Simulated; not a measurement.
# C₂H₃F₃S: single points with varied inputs, part 2 of 2

Gaussian basis; the settings change from run to run.

### 7 B97/aug-cc-pVTZ

This run has unrestricted orbitals, a grid of angular degree 47, finite nuclei.

Input file in.yaml:

```yaml
crystal:
  periodic: [false, false, false]
  atoms:
    - {symbol: C, position_ang: [-0.264557, -1.100088, 0.810138]}
    - {symbol: S, position_ang: [1.180656, -0.334511, 0.060101]}
    - {symbol: C, position_ang: [0.352418, 1.022751, -0.776842]}
    - {symbol: F, position_ang: [-0.550054, 0.609373, -1.673643]}
    - {symbol: F, position_ang: [1.270569, 1.742003, -1.418169]}
    - {symbol: F, position_ang: [-0.296527, 1.835610, 0.064455]}
    - {symbol: H, position_ang: [0.112472, -1.958337, 1.366302]}
    - {symbol: H, position_ang: [-0.961941, -1.447420, 0.049246]}
    - {symbol: H, position_ang: [-0.754434, -0.415783, 1.501312]}
basis:
  gaussian: {orbitals: aug-cc-pVTZ, final_grid: {core_spheres: 20, valence_spheres: 16, degree: 47}, nuclear_model: gaussian}
magnetization: {spin_polarized: true, initial_magnetization: 0}
hamiltonian: {xc: {name: B97}}
```

Started as:

```console
dft run in.yaml --threads 4 --pin off --events-out ev --progress --plain --max-ram 10444MiB
```

The log of the run, cut to the lines that bear on the results:

```text
Functional definition: B97
  name "B97"
  cite "Becke, J. Chem. Phys. 107, 8554 (1997) doi:10.1063/1.475007"
[...]
      + integral(e_c_pw_opposite_spin*poly(b97_u_opposite, cos0, cos1, cos2))
1550 factors; their error is unknown
[...]
mean field -21108.72281289 eV, -775.7312553675 hartree, gradient 1.1e-5 eV, S^2 0.000000; 0 other end points of the search recorded, 0 dependent functions left out
reference -21108.72284954 eV, -775.7312567143 hartree; 29, 29 occupied and 320, 320 virtual orbitals, 1550 factors
Total energy: -21108.72284954 eV, -775.7312567143 hartree
```

It took 13 s on 4 threads of AMD EPYC 7B13, shared host; peak memory 1.6 GiB.

⟨S²⟩ 0.000.

### 8 PBE0-DH/def2-mTZVPP

Set apart from the defaults: charge +1, multiplicity 2, density fitting with def2-universal-jkfit, a grid of angular degree 23.

Edit in.yaml of step 7 so:

```diff
@@ -13,4 +13,6 @@
 basis:
-  gaussian: {orbitals: aug-cc-pVTZ, final_grid: {core_spheres: 20, valence_spheres: 16, degree: 47}, nuclear_model: gaussian}
-magnetization: {spin_polarized: true, initial_magnetization: 0}
-hamiltonian: {xc: {name: B97}}
+  gaussian: {orbitals: def2-mTZVPP, fitting: {mean_field: def2-universal-jkfit}, final_grid: {core_spheres: 8, valence_spheres: 7, degree: 23}}
+total_charge: 1
+magnetization: {spin_polarized: true, initial_magnetization: 1}
+hamiltonian: {xc: {name: PBE0-DH}}
+output: {forces: true}
```

Launched as before.

The log of the run, cut to the lines that bear on the results:

```text
Functional definition: PBE0-DH
  name "PBE0-DH"
  cite "Brémond & Adamo, J. Chem. Phys. 135, 024106 (2011) doi:10.1063/1.3604569"
  cite "Perdew, Burke & Ernzerhof, Phys. Rev. Lett. 77, 3865 (1996) doi:10.1103/PhysRevLett.77.3865"
[...]
563 factors; integrals over basis functions are off by at most 1.6e0 eV
[...]
mean field -21083.78169107 eV, -774.8146860462 hartree, gradient 5.1e-6 eV, S^2 0.757576; 0 other end points of the search recorded, 0 dependent functions left out
10 core orbitals not correlated: weight in the atoms' cores, before any rotation towards them, 1.000 or more for the frozen orbitals, at most 0.000 for the correlated occupied ones
reference -21083.78170143 eV, -774.8146864270 hartree; 19, 18 occupied and 123, 124 virtual orbitals, 563 factors
second order -34.60195668 eV of doubles, -0.00000000 eV of singles
[...]
Total energy: -21088.10694601 eV, -774.9736362337 hartree
Atom 0 at    -0.264557    -1.100088     0.810138 Å, force     0.568313    -0.573734     0.333487 eV/Å
Atom 1 at     1.180656    -0.334511     0.060101 Å, force    -0.449324    -0.898155     0.697060 eV/Å
Atom 2 at     0.352418     1.022751    -0.776842 Å, force    -1.791051     3.554446    -2.246415 eV/Å
Atom 3 at    -0.550054     0.609373    -1.673643 Å, force     1.049863    -0.506001     0.965500 eV/Å
Atom 4 at     1.270569     1.742003    -1.418169 Å, force    -0.330639    -0.940716     0.711683 eV/Å
Atom 5 at    -0.296527     1.835610     0.064455 Å, force     0.903538    -1.213373    -0.037446 eV/Å
Atom 6 at     0.112472    -1.958337     1.366302 Å, force     0.031703     0.046881    -0.040969 eV/Å
Atom 7 at    -0.961941    -1.447420     0.049246 Å, force    -0.003938     0.200155    -0.282638 eV/Å
Atom 8 at    -0.754434    -0.415783     1.501312 Å, force     0.021536     0.330499    -0.100261 eV/Å
Dipole moment:     0.113594    -1.039891     0.716819 e Å
```

It took 4.3 s on 4 threads of AMD EPYC 7B13, shared host; peak memory 0.45 GiB.

Largest force 4.570 eV/Å, ⟨S²⟩ 0.758.

### 9 B97M-V/STO-3G

Options: coordinates scaled by 1.25, density fitting with cc-pVTZ-jkfit.

Input file in.yaml:

```yaml
crystal:
  periodic: [false, false, false]
  atoms:
    - {symbol: C, position_ang: [-0.330696, -1.375109, 1.012672]}
    - {symbol: S, position_ang: [1.475820, -0.418138, 0.075127]}
    - {symbol: C, position_ang: [0.440523, 1.278439, -0.971053]}
    - {symbol: F, position_ang: [-0.687568, 0.761717, -2.092054]}
    - {symbol: F, position_ang: [1.588211, 2.177504, -1.772712]}
    - {symbol: F, position_ang: [-0.370659, 2.294513, 0.080569]}
    - {symbol: H, position_ang: [0.140590, -2.447921, 1.707878]}
    - {symbol: H, position_ang: [-1.202426, -1.809275, 0.061557]}
    - {symbol: H, position_ang: [-0.943043, -0.519729, 1.876640]}
basis:
  gaussian: {orbitals: STO-3G, fitting: {mean_field: cc-pVTZ-jkfit}}
hamiltonian: {xc: {name: B97M-V}}
output: {forces: true}
```

Same command.

The log of the run, cut to the lines that bear on the results:

```text
Functional definition: B97M-V
  name "B97M-V"
  cite "Mardirossian & Head-Gordon, J. Chem. Phys. 142, 074111 (2015) doi:10.1063/1.4907719"
  cite "Becke, J. Chem. Phys. 107, 8554 (1997) doi:10.1063/1.475007"
  cite "Vydrov & Van Voorhis, J. Chem. Phys. 133, 244103 (2010) doi:10.1063/1.3521275"
  # Of w^i u^j: cxij and so on, Table III.
[...]
  gx(w, u) = cx00 + cx01*u + cx02*u^2 + (cx10 + cx11*u)*w
  gss(w, u) = css00 + css02*u^2 + css10*w + (css32*w^3 + css42*w^4)*u^2
  gos(w, u) = cos00 + cos01*u + cos03*u^3 + cos10*w + cos32*w^3*u^2
[...]
      + integral(e_c_pw_mod_opposite_spin*gos(b97_w_opposite, b97_u_opposite)) + vv10(b, c)
606 factors; integrals over basis functions are off by at most 8.7e-4 eV
[...]
mean field -20836.05644587 eV, -765.7109511995 hartree, gradient 4.3e-6 eV, S^2 0.000000; 0 other end points of the search recorded, 0 dependent functions left out
[...]
Total energy: -20836.05647362 eV, -765.7109522191 hartree
Atom 0 at    -0.330696    -1.375109     1.012672 Å, force    -0.223145    -0.581414     0.450626 eV/Å
Atom 1 at     1.475820    -0.418138     0.075127 Å, force    -5.591977     0.970827     0.127416 eV/Å
Atom 2 at     0.440523     1.278439    -0.971053 Å, force    -1.281659     2.350494    -1.470582 eV/Å
Atom 3 at    -0.687568     0.761717    -2.092054 Å, force     4.607054     2.215043     4.546195 eV/Å
Atom 4 at     1.588211     2.177504    -1.772712 Å, force    -4.873508    -3.629193     3.271032 eV/Å
Atom 5 at    -0.370659     2.294513     0.080569 Å, force     3.304514    -4.083775    -4.381929 eV/Å
Atom 6 at     0.140590    -2.447921     1.707878 Å, force    -1.836035     4.275063    -2.777485 eV/Å
Atom 7 at    -1.202426    -1.809275     0.061557 Å, force     3.463114     1.804261     3.725060 eV/Å
Atom 8 at    -0.943043    -0.519729     1.876640 Å, force     2.431642    -3.321306    -3.490333 eV/Å
Dipole moment:    -0.044397    -0.265972     0.194023 e Å
```

It took 1.4 s on 4 threads of AMD EPYC 7B13, shared host.

Largest force 6.901 eV/Å, dipole 1.60 D.

### 10 r2SCAN50/aug-cc-pVTZ

This run has the search for lower states set to off.

Input file in.yaml:

```yaml
crystal:
  periodic: [false, false, false]
  atoms:
    - {symbol: C, position_ang: [-0.264557, -1.100088, 0.810138]}
    - {symbol: S, position_ang: [1.180656, -0.334511, 0.060101]}
    - {symbol: C, position_ang: [0.352418, 1.022751, -0.776842]}
    - {symbol: F, position_ang: [-0.550054, 0.609373, -1.673643]}
    - {symbol: F, position_ang: [1.270569, 1.742003, -1.418169]}
    - {symbol: F, position_ang: [-0.296527, 1.835610, 0.064455]}
    - {symbol: H, position_ang: [0.112472, -1.958337, 1.366302]}
    - {symbol: H, position_ang: [-0.961941, -1.447420, 0.049246]}
    - {symbol: H, position_ang: [-0.754434, -0.415783, 1.501312]}
basis:
  gaussian: {orbitals: aug-cc-pVTZ}
hamiltonian: {xc: {name: r2SCAN50}}
scf: {lower_state_search: off}
output: {forces: true}
```

The command is unchanged.

The log of the run, cut to the lines that bear on the results:

```text
Functional definition: r2SCAN50
  name "r2SCAN50"
  cite "Bursch, Neugebauer, Ehlert & Grimme, J. Chem. Phys. 156, 134105 (2022) doi:10.1063/5.0086040"
  cite "Furness, Kaplan, Ning, Perdew & Sun, J. Phys. Chem. Lett. 11, 8208 (2020) doi:10.1021/acs.jpclett.0c02405"
  cite "Furness, Kaplan, Ning, Perdew & Sun, J. Phys. Chem. Lett. 11, 9248 (2020) doi:10.1021/acs.jpclett.0c03077"
  parent r2scan
[...]
1668 factors; their error is unknown
[...]
mean field -21105.62356006 eV, -775.6173599268 hartree, gradient 3.1e-6 eV, S^2 0.000000; 0 other end points of the search recorded, 0 dependent functions left out
[...]
reference -21105.62357140 eV, -775.6173603433 hartree; 29, 29 occupied and 320, 320 virtual orbitals, 1668 factors
Total energy: -21105.62357140 eV, -775.6173603433 hartree
Atom 0 at    -0.264557    -1.100088     0.810138 Å, force    -0.149963    -0.088411     0.085367 eV/Å
Atom 1 at     1.180656    -0.334511     0.060101 Å, force    -0.338114     0.210291    -0.099162 eV/Å
Atom 2 at     0.352418     1.022751    -0.776842 Å, force    -0.209878     0.392865    -0.246178 eV/Å
Atom 3 at    -0.550054     0.609373    -1.673643 Å, force     0.654805     0.344389     0.659937 eV/Å
Atom 4 at     1.270569     1.742003    -1.418169 Å, force    -0.722579    -0.476924     0.441821 eV/Å
Atom 5 at    -0.296527     1.835610     0.064455 Å, force     0.462819    -0.582740    -0.655248 eV/Å
Atom 6 at     0.112472    -1.958337     1.366302 Å, force    -0.109685     0.276438    -0.181704 eV/Å
Atom 7 at    -0.961941    -1.447420     0.049246 Å, force     0.239455     0.127229     0.229851 eV/Å
Atom 8 at    -0.754434    -0.415783     1.501312 Å, force     0.173139    -0.203136    -0.234683 eV/Å
Dipole moment:    -0.166995    -0.386911     0.297245 e Å
Checks for a lower state left out: stability, starts, cluster_reference, orbital_swaps, neighbouring_geometries, increment
```

It took 8.5 s on 4 threads of AMD EPYC 7B13, shared host; peak memory 1.5 GiB.

Largest force 0.992 eV/Å, dipole 2.48 D.

### 11 The runs in one table

```csv
level,charge,multiplicity,geometry,functions,energy (eV),time
r2SCANh/aug-cc-pVDZ,0,1,relaxed,169,-21104.578,4.4 s
revPBE0/aug-cc-pVDZ,1,2,relaxed,169,-21093.865,3.9 s
RPA/6-31++G**,0,1,shaken,136,-21069.991,9 s
SVWN5/ANO-RCC-VTZP,0,1,shaken,226,-21043.707,3.4 s
B97M-V/aug-pcseg-2,0,1,relaxed,349,-21107.869,12 s
B97/aug-cc-pVTZ,0,1,relaxed,349,-21108.723,13 s
PBE0-DH/def2-mTZVPP,1,2,relaxed,152,-21088.107,4.3 s
B97M-V/STO-3G,0,1,scaled,37,-20836.056,1.4 s
r2SCAN50/aug-cc-pVTZ,0,1,relaxed,349,-21105.624,8.5 s
```

### 12 Summary of results

What follows sums up all 2 parts.

| quantity | value |
| --- | --- |
| runs | 9 |
| quickest | B97M-V/STO-3G, 1.4 s |
| slowest | B97/aug-cc-pVTZ, 13 s |
| spread of total energies, same state and geometry | 4.1 eV |
| dipole, same state and geometry | 2.34 to 2.48 D |

In words: B97/aug-cc-pVTZ took 9 times as long as B97M-V/STO-3G. The jobs differ in tasks and options as well as level. Total energies at one charge and spin differ by 4 eV between levels, so only differences within one level mean anything. At the PBE0-D4/def2-TZVP geometry and in the same state, runs without warnings or point charges leave forces up to 0.99 eV/Å (r2SCAN50/aug-cc-pVTZ), against 6.9 eV/Å where the atoms were moved.
